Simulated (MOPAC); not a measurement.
MOPAC input (AM1):

```
AM1 FORCE THERMO(298,298) PRECISE LET UHF MS=0.5 GEO-OK AUX(PRECISION=9) THREADS=1
C4H9

C     0.73363897 1    1.80356354 1    0.04606377 1
C     0.60296589 1    0.35196227 1    0.12567471 1
C    -0.66557862 1   -0.31306341 1   -0.18438896 1
C    -0.61324312 1   -1.80585006 1    0.02655736 1
H     1.55111314 1    2.08031960 1   -0.66886025 1
H    -1.59987095 1   -2.26590191 1   -0.22187111 1
H     1.00379079 1    2.22153720 1    1.05052209 1
H    -0.21243989 1    2.29202012 1   -0.29468628 1
H    -0.36920315 1   -2.04501644 1    1.08966036 1
H     0.16694821 1   -2.26897802 1   -0.62441255 1
H     1.46953146 1   -0.24553806 1    0.42232319 1
H    -0.94197115 1   -0.09318773 1   -1.25413328 1
H    -1.48131396 1    0.12939641 1    0.45354181 1
```

This Cs structure of the 2-butyl radical is a saddle point, not a minimum: it has two imaginary modes, 166i and 69i cm⁻¹. The line "SYSTEM IS A GROUND STATE" does not mean a minimum here. Despite the footnote on negative frequencies, the thermochemistry counts both modes as real, so its values are not those of the radical at its minimum.

Output (shortened):

```
 *******************************************************************************
 **                                                                           **
 **                              MOPAC v23.2.5                                **
 **                                                                           **
 *******************************************************************************
 ** MOPAC's Digital Object Identifier: https://doi.org/10.5281/zenodo.6511958 **
 **                                                                           **
 ** Please cite the open-source release paper for use of this MOPAC version:  **
 ** J. E. Moussa and J. J. P. Stewart (2026)                                  **
 ** MOPAC: An open-source semiempirical molecular orbital program             **
 ** J. Open Source Softw., 11(119), 8025, https://doi.org/10.21105/joss.08025 **
 *******************************************************************************

                              AM1 CALCULATION RESULTS

 *******************************************************************************
 *  AM1        - The AM1 Hamiltonian to be used
 *  GEO-OK     - OVERRIDE INTERATOMIC DISTANCE AND OTHER SAFETY CHECKS
 *  UHF        - UNRESTRICTED HARTREE-FOCK CALCULATION
 *  MS=        - IN MECI, MAGNETIC COMPONENT OF SPIN =  0.5
 *  LET        - OVERRIDE SOME SAFETY CHECKS
 *  PRECISE    - TIGHTER CRITERIA TO BE USED
 *  FORCE      - FORCE CALCULATION SPECIFIED
 *  AUX        - OUTPUT AUXILIARY INFORMATION
 *  THERMO     - THERMODYNAMIC QUANTITIES TO BE CALCULATED
 *******************************************************************************
AM1 FORCE THERMO(298,298) PRECISE LET UHF MS=0.5 GEO-OK AUX(PRECISION=9) THREADS=1
 C4H9

   ATOM   CHEMICAL          X               Y               Z
  NUMBER   SYMBOL      (ANGSTROMS)     (ANGSTROMS)     (ANGSTROMS)

     1       C          0.73363897  *   1.80356354  *   0.04606377  *
     2       C          0.60296589  *   0.35196227  *   0.12567471  *
     3       C         -0.66557862  *  -0.31306341  *  -0.18438896  *
     4       C         -0.61324312  *  -1.80585006  *   0.02655736  *
     5       H          1.55111314  *   2.08031960  *  -0.66886025  *
     6       H         -1.59987095  *  -2.26590191  *  -0.22187111  *
     7       H          1.00379079  *   2.22153720  *   1.05052209  *
     8       H         -0.21243989  *   2.29202012  *  -0.29468628  *
     9       H         -0.36920315  *  -2.04501644  *   1.08966036  *
    10       H          0.16694821  *  -2.26897802  *  -0.62441255  *
    11       H          1.46953146  *  -0.24553806  *   0.42232319  *
    12       H         -0.94197115  *  -0.09318773  *  -1.25413328  *
    13       H         -1.48131396  *   0.12939641  *   0.45354181  *

          CARTESIAN COORDINATES

    NO.       ATOM           X           Y           Z

     1         C          0.7336      1.8036      0.0461
     2         C          0.6030      0.3520      0.1257
     3         C         -0.6656     -0.3131     -0.1844
     4         C         -0.6132     -1.8059      0.0266
     5         H          1.5511      2.0803     -0.6689
     6         H         -1.5999     -2.2659     -0.2219
     7         H          1.0038      2.2215      1.0505
     8         H         -0.2124      2.2920     -0.2947
     9         H         -0.3692     -2.0450      1.0897
    10         H          0.1669     -2.2690     -0.6244
[...]
 TRANSITION DIPOLE   0.0618         C  1 -- H  7         +21.8% ( 48.1%)     88.2%
 TRAVEL (Ang.)       0.2291         C  1 -- H  5         +21.8% ( 48.0%)     89.7%
 REDUCED MASS        0.4211         C  1 -- C  2          +0.9% ( 10.0%)      0.1%
 EFFECTIVE MASS      1.4675
 FORCE CONSTANT      2.3078

 VIBRATION         30   17A'          ATOM PAIR      ENERGY CONTRIBUTION    RADIAL
 FREQUENCY          3061.11         C  4 -- H  6         +51.0% ( 72.9%)     99.1%
 TRANSITION DIPOLE   0.0509         C  4 -- H  9         +16.8% ( 41.9%)     87.1%
 TRAVEL (Ang.)       0.2558         C  4 -- H 10         +16.8% ( 41.9%)     88.1%
 REDUCED MASS        0.3367         C  3 -- H 13          +7.1% ( 27.3%)     97.6%
 EFFECTIVE MASS      1.4492
 FORCE CONSTANT      1.8588

 VIBRATION         31   18A'          ATOM PAIR      ENERGY CONTRIBUTION    RADIAL
 FREQUENCY          3138.25         C  1 -- H  8         +43.7% ( 63.8%)     97.8%
 TRANSITION DIPOLE   0.0460         C  1 -- H  7         +27.5% ( 50.6%)     94.0%
 TRAVEL (Ang.)       0.2531         C  1 -- H  5         +27.5% ( 50.6%)     95.7%
 REDUCED MASS        0.3355         C  2 -- H 11          +1.0% (  9.5%)     96.4%
 EFFECTIVE MASS      1.1337
 FORCE CONSTANT      1.9469

 VIBRATION         32   19A'          ATOM PAIR      ENERGY CONTRIBUTION    RADIAL
 FREQUENCY          3146.72         C  4 -- H  6         +42.0% ( 62.4%)     97.6%
 TRANSITION DIPOLE   0.0076         C  4 -- H  9         +28.7% ( 51.6%)     95.2%
 TRAVEL (Ang.)       0.2531         C  4 -- H 10         +28.7% ( 51.6%)     96.5%
 REDUCED MASS        0.3344         C  3 -- C  4          +0.3% (  4.9%)     93.3%
 EFFECTIVE MASS      1.1314
 FORCE CONSTANT      1.9508

 VIBRATION         33   20A'          ATOM PAIR      ENERGY CONTRIBUTION    RADIAL
 FREQUENCY          3211.27         C  2 -- H 11         +96.8% ( 99.2%)     99.9%
 TRANSITION DIPOLE   0.2138         C  2 -- C  3          +0.9% (  9.6%)     23.8%
 TRAVEL (Ang.)       0.1526         C  1 -- C  2          +0.9% (  9.6%)     22.3%
 REDUCED MASS        0.9020         C  1 -- H  8          +0.9% (  9.4%)     99.1%
 EFFECTIVE MASS      1.4149
 FORCE CONSTANT      5.4804

      SYMMETRY NUMBER FOR POINT-GROUP Cs  =  1

          SYSTEM IS A GROUND STATE

 C4H9

          MOLECULE IS NOT LINEAR

          THERE ARE 33 GENUINE VIBRATIONS IN THIS SYSTEM
          THIS THERMODYNAMICS CALCULATION IS LIMITED TO
          MOLECULES WHICH HAVE NO INTERNAL ROTATIONS

                    CALCULATED THERMODYNAMIC PROPERTIES
                                          *
   TEMP. (K)   PARTITION FUNCTION   H.O.F.    ENTHALPY  HEAT CAPACITY ENTROPY
                                   KCAL/MOL   CAL/MOLE    CAL/K/MOL  CAL/K/MOL

 298.00  VIB.     0.2330D+02                  2097.4206    13.9525    13.2949
         ROT.     0.4624D+05                   888.2803     2.9808    24.3266
         INT.     0.1077D+07                  2985.7009    16.9333    37.6215
         TRA.     0.4173D+27                  1480.4672     4.9680    38.0462
         TOT.                       -3.305    4466.1681    21.9013    75.6677

   *: NOTE: HEATS OF FORMATION ARE RELATIVE TO THE
            ELEMENTS IN THEIR STANDARD STATE AT 298K
              (=  Standard Enthalpy of Formation).

            Hvib:  Zero-point energy is not included.
                   frequencies of less than zero cm-1 are not included.
            Hrot = (3/2)RT
            Htra = (3/2)RT + pV = (5/2)RT

            Heat capacity is Cp, not Cv

          For more information, see: HTTP://OpenMOPAC.net/Manual/thermochemistry.html

           FORCE CONSTANT IN CARTESIAN COORDINATES (Millidynes/A)

    ATOM   CHEMICAL       X               Y               Z
   NUMBER   SYMBOL  FORCE CONSTANT  FORCE CONSTANT  FORCE CONSTANT

      1       C        9.542392        8.078188        7.221216
      2       C       11.033190       10.100541        1.666118
      3       C        9.602253        9.010323        7.371217
      4       C        8.837050        8.203975        8.043621
      5       H        1.154132        1.688467        3.609839
      6       H        1.840182        4.269153        0.654681
      7       H        1.280796        1.569492        3.602149
      8       H        1.469337        4.650099        0.644866
      9       H        1.048837        1.771204        3.834301
     10       H        1.146869        1.900575        3.606899
     11       H        1.999633        4.565133        0.143775
     12       H        0.991461        1.878097        3.589013
     13       H        1.075607        2.007165        3.375800

 **********************
 *                    *
 * JOB ENDED NORMALLY *
 *                    *
 **********************

 == MOPAC DONE ==
```
